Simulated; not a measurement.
**BPH₃+ (singlet): one geometry, many settings**

What do other methods and options give for BPH₃+ (singlet) at this geometry, and how long do they take?

Program: an electronic-structure code, Gaussian basis. Level of theory: the settings change from run to run. These are calculated values, not measurements.

17 further runs of the same task are left out: 10 that didn't finish, 7 set aside as unsound or not needed.

### Step 1. The system

The geometry is a PBE0/def2-TZVP stationary point (not a proven minimum) of the parent state, kept for this charge and spin.

5 atoms, charge 1, spin multiplicity 1.

Atoms are counted from 1 here; the program's logs count them from 0.

Bond lengths: B1–P2 1.817 Å, B1–H3 1.187 Å, P2–H4 1.416 Å, P2–H5 1.410 Å. Angles: P2–B1–H3 136.1°, B1–P2–H4 108.9°, B1–P2–H5 105.9°, H4–P2–H5 100.2°.

### Step 2. CCSD(T) on RHF/STO-3G

File in.yaml:

```yaml
crystal:
  periodic: [false, false, false]
  atoms:
    - {symbol: B, position_ang: [0.099987, 0.159970, 1.324829]}
    - {symbol: P, position_ang: [-0.079971, -0.033477, -0.473099]}
    - {symbol: H, position_ang: [0.033993, -0.552065, 2.271946]}
    - {symbol: H, position_ang: [0.685590, -1.148850, -0.892407]}
    - {symbol: H, position_ang: [0.665456, 1.013847, -1.051220]}
basis:
  gaussian: {orbitals: STO-3G}
total_charge: 1
magnetization: {spin_polarized: false}
correlation: {method: ccsd_t, electrons: all}
scf: {lower_state_search: off}
```

On the command line:

```
> dft run in.yaml --threads 1 --pin off --events-out ev --progress --plain --max-ram 2393MiB
```

What it wrote:

```text
Functional definition: HF
  name "HF"
  cite "Fock, Z. Phys. 61, 126 (1930) doi:10.1007/BF01340294"
  parent pbe
  exchange = exact_x
  correlation = 0
these checks for a lower state are left out or cut short: stability, starts, cluster_reference, orbital_swaps, neighbouring_geometries, increment
197 factors; integrals over basis functions are off by at most 3.5e-5 eV
mean field evaluation 1: about -9868.5949 eV, gradient 1.6e1 eV
mean field evaluation 2: about -9868.6048 eV, gradient 1.6e1 eV
mean field evaluation 4: about -9869.8635 eV, gradient 1.4e0 eV
mean field evaluation 8: about -9869.8779 eV, gradient 1.2e-2 eV
mean field -9869.87785328 eV, -362.7113210646 hartree, gradient 8.5e-7 eV, S^2 0.000000; 0 other end points of the search recorded, 0 dependent functions left out
reference -9869.87785328 eV, -362.7113210646 hartree; 11, 11 occupied and 6, 6 virtual orbitals, 197 factors
second order -2.30081310 eV of doubles, -0.00000000 eV of singles
cycle   1  -2.75892251 eV  change   -4.6e-1 eV  update   1.1e-1
cycle   2  -3.08068688 eV  change   -3.2e-1 eV  update   4.6e-2
cycle   3  -3.21983015 eV  change   -1.4e-1 eV  update   3.1e-2
cycle   4  -3.21460822 eV  change    5.2e-3 eV  update   1.1e-2
cycle   5  -3.21563919 eV  change   -1.0e-3 eV  update   5.0e-3
cycle   6  -3.21783028 eV  change   -2.2e-3 eV  update   3.2e-3
cycle   7  -3.21666820 eV  change    1.2e-3 eV  update   2.0e-3
cycle   8  -3.21923364 eV  change   -2.6e-3 eV  update   1.0e-3
cycle   9  -3.21894342 eV  change    2.9e-4 eV  update   3.4e-4
cycle  10  -3.21861775 eV  change    3.3e-4 eV  update   1.2e-4
cycle  11  -3.21864271 eV  change   -2.5e-5 eV  update   3.7e-5
cycle  12  -3.21863840 eV  change    4.3e-6 eV  update   9.8e-6
perturbative correction -0.11491212 eV, -0.0042229426 hartree
Total energy: -9873.21140381 eV, -362.8338267869 hartree
Checks for a lower state left out: stability, starts, cluster_reference, orbital_swaps, neighbouring_geometries, increment
```

It took 0.34 s on 1 thread of Intel Xeon at 2.50GHz, shared host.

From the report: correlation -3.3336 eV; T1 0.030; largest double amplitude 0.14.

### Step 3. BCCD on RHF/cc-pVDZ

in.yaml, as its differences from that of step 2:

```diff
@@ -9,6 +9,6 @@
 basis:
-  gaussian: {orbitals: STO-3G}
+  gaussian: {orbitals: cc-pVDZ, point_charges: [{charge: -0.50, position_ang: [5.444, 0.714, 0.154]}]}
 total_charge: 1
 magnetization: {spin_polarized: false}
-correlation: {method: ccsd_t, electrons: all}
-scf: {lower_state_search: off}
+hamiltonian: {pseudopotentials: {relativity: scalar}}
+correlation: {method: bccd, electrons: valence}
```

The command is unchanged.

What it wrote:

```text
Functional definition: HF
  name "HF"
  cite "Fock, Z. Phys. 61, 126 (1930) doi:10.1007/BF01340294"
  parent pbe
  exchange = exact_x
  correlation = 0
453 factors; integrals over basis functions are off by at most 1.1e-3 eV
mean field evaluation 1: about -10001.2040 eV, gradient 1.6e1 eV
mean field evaluation 2: about -10001.2068 eV, gradient 1.6e1 eV
mean field evaluation 4: about -10002.4578 eV, gradient 1.9e0 eV
mean field evaluation 8: about -10002.4841 eV, gradient 1.2e-3 eV
mean field evaluation 16: about -10002.4816 eV, gradient 1.6e-1 eV
mean field -10002.48412789 eV, -367.5845117726 hartree, gradient 2.6e-6 eV, S^2 0.000000; 0 other end points of the search recorded, 0 dependent functions left out
6 core orbitals not correlated: weight in the atoms' cores, before any rotation towards them, 1.000 or more for the frozen orbitals, at most 0.000 for the correlated occupied ones
reference -10002.48412789 eV, -367.5845117726 hartree; 5, 5 occupied and 36, 36 virtual orbitals, 453 factors
second order -4.96634043 eV of doubles, -0.00000000 eV of singles
cycle   1  -5.66576283 eV  change   -7.0e-1 eV  update   8.3e-2
cycle   2  -5.91287378 eV  change   -2.5e-1 eV  update   3.1e-2
cycle   3  -5.97599403 eV  change   -6.3e-2 eV  update   2.0e-2
cycle   4  -5.96416842 eV  change    1.2e-2 eV  update   7.3e-3
cycle   5  -5.96052267 eV  change    3.6e-3 eV  update   2.9e-3
cycle   6  -5.95968061 eV  change    8.4e-4 eV  update   1.3e-3
cycle   7  -5.95976072 eV  change   -8.0e-5 eV  update   6.2e-4
cycle   8  -5.96013734 eV  change   -3.8e-4 eV  update   3.5e-4
cycle   9  -5.96021890 eV  change   -8.2e-5 eV  update   2.0e-4
cycle  10  -5.96016675 eV  change    5.2e-5 eV  update   1.0e-4
cycle  11  -5.96018100 eV  change   -1.4e-5 eV  update   4.2e-5
cycle  12  -5.96016138 eV  change    2.0e-5 eV  update   1.6e-5
cycle  13  -5.96016618 eV  change   -4.8e-6 eV  update   6.5e-6
Total energy: -10008.44429407 eV, -367.8035438397 hartree
Relativity: scalar
```

Wall time 1.7 s (1 thread of Intel Xeon at 2.50GHz, shared host).

From the report: correlation -5.9602 eV; largest double amplitude 0.10.

### Step 4. MP2 on RHF/cc-pVDZ

in.yaml, as its differences from that of step 3:

```diff
@@ -9,3 +9,3 @@
 basis:
-  gaussian: {orbitals: cc-pVDZ, point_charges: [{charge: -0.50, position_ang: [5.444, 0.714, 0.154]}]}
+  gaussian: {orbitals: cc-pVDZ}
 total_charge: 1
@@ -13,2 +13,3 @@
 hamiltonian: {pseudopotentials: {relativity: scalar}}
-correlation: {method: bccd, electrons: valence}
+correlation: {method: mp2, electrons: outside_noble_gas}
+output: {forces: true}
```

Launched as before.

What it wrote:

```text
Functional definition: HF
  name "HF"
  cite "Fock, Z. Phys. 61, 126 (1930) doi:10.1007/BF01340294"
  parent pbe
  exchange = exact_x
  correlation = 0
453 factors; integrals over basis functions are off by at most 1.1e-3 eV
mean field evaluation 1: about -9999.9158 eV, gradient 1.6e1 eV
mean field evaluation 2: about -9999.9186 eV, gradient 1.6e1 eV
mean field evaluation 4: about -10001.1513 eV, gradient 1.8e0 eV
mean field evaluation 8: about -10001.1775 eV, gradient 1.2e-3 eV
mean field -10001.17745233 eV, -367.5364923316 hartree, gradient 2.7e-6 eV, S^2 0.000000; 0 other end points of the search recorded, 0 dependent functions left out
6 core orbitals not correlated: weight in the atoms' cores, before any rotation towards them, 1.000 or more for the frozen orbitals, at most 0.000 for the correlated occupied ones
reference -10001.17745233 eV, -367.5364923316 hartree; 5, 5 occupied and 36, 36 virtual orbitals, 453 factors
second order -4.97059649 eV of doubles, -0.00000000 eV of singles
the calculation of the forces begins
Total energy: -10006.14804882 eV, -367.7191583834 hartree
Relativity: scalar
Atom 0 at     0.099987     0.159970     1.324829 Å, force     0.561184    -2.196986    -0.573369 eV/Å
Atom 1 at    -0.079971    -0.033477    -0.473099 Å, force    -0.218018     1.179053    -0.919932 eV/Å
Atom 2 at     0.033993    -0.552065     2.271946 Å, force    -0.232174     0.935877     0.891577 eV/Å
Atom 3 at     0.685590    -1.148850    -0.892407 Å, force     0.159365    -0.218558     0.702858 eV/Å
Atom 4 at     0.665456     1.013847    -1.051220 Å, force    -0.270358     0.300614    -0.101134 eV/Å
Dipole moment:     0.167930     0.115799     0.473295 e Å
```

It took 1.4 s on 1 thread of Intel Xeon at 2.50GHz, shared host.

### Step 5. CASSCF(2,9)/cc-pVDZ

in.yaml, as its differences from that of step 4:

```diff
@@ -11,5 +11,2 @@
 total_charge: 1
-magnetization: {spin_polarized: false}
-hamiltonian: {pseudopotentials: {relativity: scalar}}
-correlation: {method: mp2, electrons: outside_noble_gas}
-output: {forces: true}
+correlation: {active_space: {window: {electrons: 2, orbitals: 9}}}
```

Launched as before.

What it wrote:

```text
Functional definition: HF
  name "HF"
  cite "Fock, Z. Phys. 61, 126 (1930) doi:10.1007/BF01340294"
  parent pbe
  exchange = exact_x
  correlation = 0
453 factors; integrals over basis functions are off by at most 1.1e-3 eV
mean field evaluation 1: about -9979.9107 eV, gradient 1.6e1 eV
mean field evaluation 2: about -9979.9136 eV, gradient 1.6e1 eV
mean field evaluation 4: about -9981.1448 eV, gradient 1.8e0 eV
mean field evaluation 8: about -9981.1710 eV, gradient 1.2e-3 eV
mean field -9981.17103192 eV, -366.8012699422 hartree, gradient 2.7e-6 eV, S^2 0.000000; 0 other end points of the search recorded, 0 dependent functions left out
reference -9981.17103192 eV, -366.8012699422 hartree; 11, 11 occupied and 36, 36 virtual orbitals, 453 factors
state -9982.01366581 eV, -366.8322361667 hartree
Total energy: -9982.01366581 eV, -366.8322361667 hartree
```

It took 18 s on 1 thread of Intel Xeon at 2.50GHz, shared host.

From the report: 81 determinants; active occupations 1.92, 0.07, 0.01, 0.01, 0.00, 0.00, 0.00, 0.00, 0.00.

### Step 6. CCSDT on RHF/cc-pVDZ

in.yaml, as its differences from that of step 5:

```diff
@@ -11,2 +11,3 @@
 total_charge: 1
-correlation: {active_space: {window: {electrons: 2, orbitals: 9}}}
+magnetization: {spin_polarized: false}
+correlation: {method: ccsdt, electrons: outside_noble_gas}
```

Same command.

What it wrote:

```text
Functional definition: HF
  name "HF"
  cite "Fock, Z. Phys. 61, 126 (1930) doi:10.1007/BF01340294"
  parent pbe
  exchange = exact_x
  correlation = 0
886 factors; integrals over basis functions are off by at most 1.9e-7 eV
mean field evaluation 1: about -9979.9118 eV, gradient 1.6e1 eV
mean field evaluation 2: about -9979.9136 eV, gradient 1.6e1 eV
mean field evaluation 4: about -9981.1449 eV, gradient 1.8e0 eV
mean field evaluation 8: about -9981.1710 eV, gradient 1.2e-3 eV
mean field evaluation 16: about -9981.1695 eV, gradient 1.6e-1 eV
mean field -9981.17104798 eV, -366.8012705326 hartree, gradient 2.7e-6 eV, S^2 0.000000; 0 other end points of the search recorded, 0 dependent functions left out
6 core orbitals not correlated: weight in the atoms' cores, before any rotation towards them, 1.000 or more for the frozen orbitals, at most 0.000 for the correlated occupied ones
reference -9981.17104798 eV, -366.8012705326 hartree; 5, 5 occupied and 36, 36 virtual orbitals, 886 factors
second order -4.96752230 eV of doubles, -0.00000000 eV of singles
cycle   1  -5.64729667 eV  change   -6.8e-1 eV  update   9.3e-2
cycle   2  -6.02536635 eV  change   -3.8e-1 eV  update   4.5e-2
cycle   3  -6.24439798 eV  change   -2.2e-1 eV  update   3.1e-2
cycle   4  -6.23450301 eV  change    9.9e-3 eV  update   1.1e-2
cycle   5  -6.23368985 eV  change    8.1e-4 eV  update   7.0e-3
cycle   6  -6.23716704 eV  change   -3.5e-3 eV  update   2.9e-3
cycle   7  -6.23630214 eV  change    8.6e-4 eV  update   1.5e-3
cycle   8  -6.23612665 eV  change    1.8e-4 eV  update   9.1e-4
cycle   9  -6.23686865 eV  change   -7.4e-4 eV  update   5.8e-4
cycle  10  -6.23678134 eV  change    8.7e-5 eV  update   3.2e-4
cycle  11  -6.23670941 eV  change    7.2e-5 eV  update   1.7e-4
cycle  12  -6.23672370 eV  change   -1.4e-5 eV  update   7.8e-5
cycle  13  -6.23674268 eV  change   -1.9e-5 eV  update   3.8e-5
cycle  14  -6.23677894 eV  change   -3.6e-5 eV  update   1.9e-5
cycle  15  -6.23679562 eV  change   -1.7e-5 eV  update   9.1e-6
cycle  16  -6.23679682 eV  change   -1.2e-6 eV  update   4.5e-6
cycle  17  -6.23679759 eV  change   -7.7e-7 eV  update   2.2e-6
cycle  18  -6.23679697 eV  change    6.1e-7 eV  update   1.2e-6
Total energy: -9987.40784495 eV, -367.0304685939 hartree
```

Run time: 17 s. Hardware: 1 thread of Intel Xeon at 2.50GHz, shared host.

From the report: correlation -6.2368 eV; T1 0.028; largest double amplitude 0.13.

### Step 7. BCCD(T) on RHF/6-31G

in.yaml, as its differences from that of step 6:

```diff
@@ -9,5 +9,6 @@
 basis:
-  gaussian: {orbitals: cc-pVDZ}
+  gaussian: {orbitals: 6-31G}
 total_charge: 1
 magnetization: {spin_polarized: false}
-correlation: {method: ccsdt, electrons: outside_noble_gas}
+correlation: {method: bccd_t, electrons: outside_noble_gas}
+scf: {lower_state_search: full}
```

Launched as before.

What it wrote:

```text
Functional definition: HF
  name "HF"
  cite "Fock, Z. Phys. 61, 126 (1930) doi:10.1007/BF01340294"
  parent pbe
  exchange = exact_x
  correlation = 0
362 factors; integrals over basis functions are off by at most 2.5e-4 eV
mean field evaluation 1: about -9977.6918 eV, gradient 1.7e1 eV
mean field evaluation 2: about -9977.6945 eV, gradient 1.7e1 eV
mean field evaluation 4: about -9978.9785 eV, gradient 1.6e0 eV
mean field evaluation 8: about -9978.9966 eV, gradient 1.6e-3 eV
mean field evaluation 16: about -9978.9955 eV, gradient 2.9e-1 eV
mean field -9978.99663427 eV, -366.7213623026 hartree, gradient 3.2e-6 eV, S^2 0.000000; 0 other end points of the search recorded, 0 dependent functions left out
6 core orbitals not correlated: weight in the atoms' cores, before any rotation towards them, 1.000 or more for the frozen orbitals, at most 0.000 for the correlated occupied ones
reference -9978.99663427 eV, -366.7213623026 hartree; 5, 5 occupied and 17, 17 virtual orbitals, 362 factors
second order -2.83605138 eV of doubles, -0.00000000 eV of singles
cycle   1  -3.33230077 eV  change   -5.0e-1 eV  update   9.2e-2
cycle   2  -3.56266697 eV  change   -2.3e-1 eV  update   3.6e-2
cycle   3  -3.65315907 eV  change   -9.0e-2 eV  update   2.5e-2
cycle   4  -3.63668577 eV  change    1.6e-2 eV  update   8.8e-3
cycle   5  -3.63907218 eV  change   -2.4e-3 eV  update   3.6e-3
cycle   6  -3.63778370 eV  change    1.3e-3 eV  update   1.8e-3
cycle   7  -3.63721082 eV  change    5.7e-4 eV  update   1.1e-3
cycle   8  -3.63856012 eV  change   -1.3e-3 eV  update   6.2e-4
cycle   9  -3.63852988 eV  change    3.0e-5 eV  update   3.2e-4
cycle  10  -3.63835251 eV  change    1.8e-4 eV  update   1.1e-4
cycle  11  -3.63833883 eV  change    1.4e-5 eV  update   3.3e-5
cycle  12  -3.63832710 eV  change    1.2e-5 eV  update   1.1e-5
perturbative correction -0.13468320 eV, -0.0049495165 hartree
Total energy: -9982.76964457 eV, -366.8600178737 hartree
```

It took 1.2 s on 1 thread of Intel Xeon at 2.50GHz, shared host.

From the report: correlation -3.7730 eV; largest double amplitude 0.11.

### Step 8. All runs side by side

Where basis and cores are those of an earlier RCCSDT(Q)/cc-pVDZ run (-9987.4224 eV), and the state is the same kind, the miss against it is given.

```
                                                      level         correlated  functions  energy (eV)  from RCCSDT(Q) (meV)    time
                                      CCSD(T) on RHF/STO-3G                all         17   -9873.2114                        0.34 s
BCCD on RHF/cc-pVDZ (beside a point charge, relativity set)            valence         47  -10008.4443                         1.7 s
                        MP2 on RHF/cc-pVDZ (relativity set)  outside noble gas         47  -10006.1480                         1.4 s
                                        CASSCF(2,9)/cc-pVDZ                            47   -9982.0137                5408.7    18 s
                                       CCSDT on RHF/cc-pVDZ  outside noble gas         47   -9987.4078                  14.5    17 s
                                       BCCD(T) on RHF/6-31G  outside noble gas         28   -9982.7696                         1.2 s
```

### Step 9. What came out

| quantity | value |
| --- | --- |
| runs | 6 |
| quickest | CCSD(T) on RHF/STO-3G, 0.34 s |
| slowest | CASSCF(2,9)/cc-pVDZ, 18 s |

What this shows: Total energies in different bases, with other cores or another treatment of relativity can't be set against each other. CASSCF(2,9)/cc-pVDZ took 52 times as long as CCSD(T) on RHF/STO-3G; the jobs differ in more than the method. Hartree-Fock, CASSCF and CASCI lack dynamic correlation by design.
